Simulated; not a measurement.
# NH₄+ (singlet): correlated methods under varied settings at scale of all distances = 0.864

Aim: run NH₄+ (singlet) at one geometry under a spread of methods and options, and see what each costs and gives.

The runs use an electronic-structure code, Gaussian basis; the settings change from run to run.

18 further runs of the same task are left out: 17 that didn't finish, 1 set aside as unsound or not needed.

### Step 1. What is computed

The geometry derives from a PBE0/def2-TZVP stationary point (not a proven minimum). All distances are scaled together.

5 atoms, charge 1, spin multiplicity 1.

Atoms are counted from 1 here; the program's logs count them from 0.

Bond lengths: N1–H2 0.884 Å, N1–H3 0.884 Å, N1–H4 0.884 Å, N1–H5 0.884 Å. Angles: H2–N1–H3 109.5°, H2–N1–H4 109.5°, H2–N1–H5 109.5°, H3–N1–H4 109.5°, H3–N1–H5 109.5°, H4–N1–H5 109.5°.

As a file:

```xyz
5
H4N
N     0.0000    0.0000    0.0000
H     0.5101    0.5117    0.5099
H    -0.5123   -0.5082    0.5112
H    -0.5089    0.5094   -0.5134
H     0.5111   -0.5129   -0.5077
```

### Step 2. MRCISD+Q(relaxed)(2,3)/6-31G

Contents of in.yaml:

```yaml
crystal:
  periodic: [false, false, false]
  atoms:
    - {symbol: N, position_ang: [0.000000, 0.000000, 0.000000]}
    - {symbol: H, position_ang: [0.510057, 0.511749, 0.509945]}
    - {symbol: H, position_ang: [-0.512284, -0.508245, 0.511215]}
    - {symbol: H, position_ang: [-0.508881, 0.509412, -0.513447]}
    - {symbol: H, position_ang: [0.511109, -0.512917, -0.507713]}
basis:
  gaussian: {orbitals: 6-31G}
total_charge: 1
correlation: {method: fic_mrcisd_q_relaxed, electrons: outside_noble_gas, active_space: {window: {electrons: 2, orbitals: 3}, states: [{multiplicity: 1, weights: [1, 1, 1]}, {multiplicity: 3, weights: [1]}]}}
```

Run with:

```bash
> dft run in.yaml --threads 1 --pin off --events-out ev --progress --plain --max-ram 2393MiB
```

Log, shortened:

```text
Functional definition: HF
  name "HF"
  cite "Fock, Z. Phys. 61, 126 (1930) doi:10.1007/BF01340294"
  parent pbe
[...]
394 factors; integrals over basis functions are off by at most 3.7e-8 eV
[...]
mean field -1535.91198358 eV, -56.4437243182 hartree, gradient 1.2e-6 eV, S^2 0.000000; 0 other end points of the search recorded, 0 dependent functions left out
reference -1535.91198358 eV, -56.4437243182 hartree; 5, 5 occupied and 12, 12 virtual orbitals, 394 factors
state -1535.37127736 eV, -56.4238537310 hartree
state -1516.79115073 eV, -55.7410466714 hartree
state -1514.25088676 eV, -55.6476936922 hartree
contracted CI cycle   1: correlation 0.00000000 eV, 0.0000000000 hartree, residual 1.77e1 eV
contracted CI cycle   2: correlation -3.35966253 eV, -0.1234653207 hartree, residual 3.45e0 eV
contracted CI cycle   3: correlation -3.50990902 eV, -0.1289867773 hartree, residual 6.36e-1 eV
contracted CI cycle   4: correlation -3.51617565 eV, -0.1292170718 hartree, residual 1.42e-1 eV
contracted CI cycle   5: correlation -3.51644867 eV, -0.1292271050 hartree, residual 3.09e-2 eV
contracted CI cycle   6: correlation -3.51646258 eV, -0.1292276161 hartree, residual 7.60e-3 eV
contracted CI cycle   7: correlation -3.51646340 eV, -0.1292276463 hartree, residual 1.48e-3 eV
contracted CI cycle   8: correlation -3.51646342 eV, -0.1292276473 hartree, residual 2.93e-4 eV
[...]
contracted CI cycle  53: correlation -2.81603022 eV, -0.1034872018 hartree, residual 2.37e-4 eV
contracted CI cycle  54: correlation -2.81603022 eV, -0.1034872018 hartree, residual 1.13e-4 eV
state -1514.25088676 eV, -55.6476936922 hartree; corrected -1517.31087828 eV, -55.7601463067 hartree
state -1517.79284451 eV, -55.7778582389 hartree
contracted CI cycle   1: correlation 0.00000000 eV, 0.0000000000 hartree, residual 1.56e1 eV
contracted CI cycle   2: correlation -2.81422949 eV, -0.1034210264 hartree, residual 2.37e0 eV
contracted CI cycle   3: correlation -2.91466316 eV, -0.1071118955 hartree, residual 5.91e-1 eV
contracted CI cycle   4: correlation -2.92643695 eV, -0.1075445744 hartree, residual 3.07e-1 eV
contracted CI cycle   5: correlation -2.92958488 eV, -0.1076602585 hartree, residual 1.41e-1 eV
contracted CI cycle   6: correlation -2.93005250 eV, -0.1076774435 hartree, residual 4.90e-2 eV
contracted CI cycle   7: correlation -2.93016914 eV, -0.1076817299 hartree, residual 4.07e-2 eV
contracted CI cycle   8: correlation -2.93022118 eV, -0.1076836423 hartree, residual 1.76e-2 eV
contracted CI cycle   9: correlation -2.93022808 eV, -0.1076838958 hartree, residual 5.52e-3 eV
contracted CI cycle  10: correlation -2.93022884 eV, -0.1076839236 hartree, residual 2.43e-3 eV
contracted CI cycle  11: correlation -2.93022914 eV, -0.1076839348 hartree, residual 2.31e-3 eV
contracted CI cycle  12: correlation -2.93022947 eV, -0.1076839469 hartree, residual 2.11e-3 eV
contracted CI cycle  13: correlation -2.93022959 eV, -0.1076839514 hartree, residual 8.67e-4 eV
state -1517.79284451 eV, -55.7778582389 hartree; corrected -1520.88398074 eV, -55.8914554000 hartree
[...]
Total energy: -1524.26262959 eV, -56.0156184552 hartree
```

It took 0.93 s on 1 thread of AMD EPYC 7R43, shared host.

From the report: 9 determinants; active occupations (of the averaged states) 1.25, 0.50, 0.25.

### Step 3. BCCD(T) on RHF/6-31G

in.yaml: that of step 2 with these lines changed.

```diff
@@ -11,2 +11,5 @@
 total_charge: 1
-correlation: {method: fic_mrcisd_q_relaxed, electrons: outside_noble_gas, active_space: {window: {electrons: 2, orbitals: 3}, states: [{multiplicity: 1, weights: [1, 1, 1]}, {multiplicity: 3, weights: [1]}]}}
+magnetization: {spin_polarized: false}
+correlation: {method: bccd_t, electrons: outside_noble_gas}
+accuracy: high
+output: {forces: true}
```

Same command.

Log, shortened:

```text
Functional definition: HF
  name "HF"
  cite "Fock, Z. Phys. 61, 126 (1930) doi:10.1007/BF01340294"
  parent pbe
[...]
410 factors; integrals over basis functions are off by at most 2.6e-9 eV
[...]
mean field -1535.91198361 eV, -56.4437243190 hartree, gradient 3.8e-8 eV, S^2 0.000000; 1 other end points of the search recorded, 0 dependent functions left out
1 core orbitals not correlated: weight in the atoms' cores, before any rotation towards them, 1.000 or more for the frozen orbitals, at most 0.000 for the correlated occupied ones
reference -1535.91198361 eV, -56.4437243190 hartree; 4, 4 occupied and 12, 12 virtual orbitals, 410 factors
second order -2.73923022 eV of doubles, -0.00000000 eV of singles
cycle   1  -3.00852893 eV  change   -2.7e-1 eV  update   2.9e-2
[...]
cycle  16  -3.11117359 eV  change   1.1e-10 eV  update  1.3e-10
perturbative correction -0.02516831 eV, -0.0009249183 hartree
[...]
Total energy: -1539.04832551 eV, -56.5589827579 hartree
Atom 0 at     0.000000     0.000000     0.000000 Å, force    -0.000000     0.000000     0.000023 eV/Å
Atom 1 at     0.510057     0.511749     0.509945 Å, force     5.694571     5.713471     5.693325 eV/Å
Atom 2 at    -0.512284    -0.508245     0.511215 Å, force    -5.719442    -5.674344     5.707507 eV/Å
Atom 3 at    -0.508881     0.509412    -0.513447 Å, force    -5.681461     5.687393    -5.732435 eV/Å
Atom 4 at     0.511109    -0.512917    -0.507713 Å, force     5.706333    -5.726520    -5.668420 eV/Å
Dipole moment:     0.000000    -0.000000    -0.000000 e Å
```

It took 0.39 s on 1 thread of AMD EPYC 7R43, shared host.

From the report: correlation -3.1363 eV; largest double amplitude 0.03.

### Step 4. BCCD on RHF/aug-cc-pVDZ

in.yaml: that of step 3 with these lines changed.

```diff
@@ -9,7 +9,6 @@
 basis:
-  gaussian: {orbitals: 6-31G}
+  gaussian: {orbitals: aug-cc-pVDZ}
 total_charge: 1
 magnetization: {spin_polarized: false}
-correlation: {method: bccd_t, electrons: outside_noble_gas}
-accuracy: high
+correlation: {method: bccd, electrons: all}
 output: {forces: true}
```

Launched as before.

Log, shortened:

```text
Functional definition: HF
  name "HF"
  cite "Fock, Z. Phys. 61, 126 (1930) doi:10.1007/BF01340294"
  parent pbe
[...]
562 factors; integrals over basis functions are off by at most 3.3e-4 eV
[...]
mean field -1536.68745054 eV, -56.4722222033 hartree, gradient 9.3e-7 eV, S^2 0.000000; 0 other end points of the search recorded, 0 dependent functions left out
reference -1536.68745054 eV, -56.4722222033 hartree; 5, 5 occupied and 54, 54 virtual orbitals, 562 factors
second order -4.99360256 eV of doubles, -0.00000000 eV of singles
cycle   1  -5.34504483 eV  change   -3.5e-1 eV  update   2.9e-2
[...]
cycle   7  -5.44393283 eV  change   -6.5e-6 eV  update   2.8e-6
[...]
Total energy: -1542.13138338 eV, -56.6722830449 hartree
Atom 0 at     0.000000     0.000000     0.000000 Å, force    -0.000000     0.000000     0.000023 eV/Å
Atom 1 at     0.510057     0.511749     0.509945 Å, force     5.645975     5.664714     5.644740 eV/Å
Atom 2 at    -0.512284    -0.508245     0.511215 Å, force    -5.670635    -5.625921     5.658801 eV/Å
Atom 3 at    -0.508881     0.509412    -0.513447 Å, force    -5.632977     5.638859    -5.683517 eV/Å
Atom 4 at     0.511109    -0.512917    -0.507713 Å, force     5.657637    -5.677652    -5.620048 eV/Å
Dipole moment:     0.000000     0.000000     0.000000 e Å
```

Run time: 2.1 s. Hardware: 1 thread of AMD EPYC 7R43, shared host.

From the report: correlation -5.4439 eV; largest double amplitude 0.02.

### Step 5. CCSDT(Q)/B on RHF/def2-SVP

in.yaml: that of step 4 with these lines changed.

```diff
@@ -9,6 +9,5 @@
 basis:
-  gaussian: {orbitals: aug-cc-pVDZ}
+  gaussian: {orbitals: def2-SVP}
 total_charge: 1
 magnetization: {spin_polarized: false}
-correlation: {method: bccd, electrons: all}
-output: {forces: true}
+correlation: {method: ccsdt_q_b, electrons: valence, diis_vectors: 12}
```

Same command.

Log, shortened:

```text
Functional definition: HF
  name "HF"
  cite "Fock, Z. Phys. 61, 126 (1930) doi:10.1007/BF01340294"
  parent pbe
[...]
639 factors; integrals over basis functions are off by at most 1.8e-7 eV
[...]
mean field -1535.22757623 eV, -56.4185728117 hartree, gradient 4.6e-6 eV, S^2 0.000000; 0 other end points of the search recorded, 0 dependent functions left out
1 core orbitals not correlated: weight in the atoms' cores, before any rotation towards them, 1.000 or more for the frozen orbitals, at most 0.000 for the correlated occupied ones
reference -1535.22757623 eV, -56.4185728117 hartree; 4, 4 occupied and 29, 29 virtual orbitals, 639 factors
second order -4.79746235 eV of doubles, -0.00000000 eV of singles
cycle   1  -5.15617158 eV  change   -3.6e-1 eV  update   3.4e-2
[...]
cycle   9  -5.34724573 eV  change   -6.7e-7 eV  update   2.6e-7
perturbative correction -0.00401391 eV, -0.0001475084 hartree
Total energy: -1540.57883587 eV, -56.6152279764 hartree
```

It took 1.5 s on 1 thread of AMD EPYC 7R43, shared host.

From the report: correlation -5.3513 eV; T1 0.004; largest double amplitude 0.03.

### Step 6. All runs side by side

Where basis and cores are those of an earlier FCI/6-31G run (-1539.0546 eV), and the state is the same kind, the miss against it is given.

```csv
level,correlated,functions,energy (eV),from FCI (meV),time
"MRCISD+Q(relaxed)(2,3)/6-31G (mean of several states)",outside noble gas,17,-1524.2626,,0.93 s
BCCD(T) on RHF/6-31G,outside noble gas,17,-1539.0483,6.3,0.39 s
BCCD on RHF/aug-cc-pVDZ,all,59,-1542.1314,,2.1 s
CCSDT(Q)/B on RHF/def2-SVP,valence,34,-1540.5788,,1.5 s
```

### Step 7. Summary of results

```
quantity                           value
    runs                               4
quickest    BCCD(T) on RHF/6-31G, 0.39 s
 slowest  BCCD on RHF/aug-cc-pVDZ, 2.1 s
```

Total energies in different bases, with other cores or another treatment of relativity can't be set against each other. BCCD on RHF/aug-cc-pVDZ took 5 times as long as BCCD(T) on RHF/6-31G; the jobs differ in more than the method.
